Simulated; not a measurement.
Tetradymite Bi2Se3, treated with dielectric-dependent PBE hybrid (PAW).

Run with plane-wave cutoff 460 eV, 6×6×6 k mesh, Fermi–Dirac smearing 0.01 eV, exact-exchange fraction 0.047 as found, scalar-relativistic PAW data made under PBE.

Cell (measured lattice):

```cif
data_Bi6Se9
_chemical_formula_sum 'Bi6 Se9'
_space_group_name_H-M_alt 'R-3m :H'
_space_group_IT_number 166
_space_group_name_Hall '-R 3 2"'
_cell_length_a 4.14300
_cell_length_b 4.14300
_cell_length_c 28.63600
_cell_angle_alpha 90.000
_cell_angle_beta 90.000
_cell_angle_gamma 120.000
loop_
_atom_site_label
_atom_site_type_symbol
_atom_site_symmetry_multiplicity
_atom_site_Wyckoff_symbol
_atom_site_fract_x
_atom_site_fract_y
_atom_site_fract_z
_atom_site_occupancy
Bi1 Bi 6 c 0.00000 0.00000 0.40080 1
Se1 Se 3 a 0.00000 0.00000 0.00000 1
Se2 Se 6 c 0.00000 0.00000 0.21170 1
```
(The calculation used a cell of 5 atoms; values per cell refer to that cell.)

Give the computed band gap.


- band gap = 0.38 eV (on the SCF k mesh)

Measured, for comparison: band gap 0.3 eV (temperature not stated, not corrected to a static lattice; as tabulated in Park and Ryu (2016), arXiv:1610.06451).

Note: cell and atoms aren't relaxed at this level (largest force component 0.14 eV/Å, pressure 2.2 GPa).

Spin–orbit coupling is not included; with these elements it can move the gap by several tenths of an eV or more.

Computed values are for the static lattice.

The result took very roughly 26 core-minutes.
